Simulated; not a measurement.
In plane-wave PAW PBE, ReB2 in the hexagonal phase (P6_3/mmc; Re on 2c, B on 4f) relaxes to a = 2.910 Å, c = 7.496 Å. Its formation energy from the elements is -0.43 eV/atom, with no fitted shifts.

Electronic character: metallic (no gap).

The bulk modulus is 331 GPa.

Measured, for comparison: ΔH_f (eV/atom) -0.22 [room temperature; 298 K; as given in Amanda Wang, Ryan Kingsbury, Matthew McDermott et al., Scientific Reports (2021), doi:10.1038/s41598-021-94550-5] against -0.43. The calculation is for a static lattice.

The workflow started from an entry of the Crystallography Open Database (COD). Whether it is the stable phase at ambient conditions was not checked. The cell was relaxed with PBE under the symmetry of its start; whether a distortion lowers the energy is not shown. The run is not spin-polarised. The references are the lowest solids computed at this level, not always the standard phases. Scalar-relativistic: spin–orbit coupling is off unless named, which matters more the heavier the elements.

Potentials: the later of the program's two PAW sets.
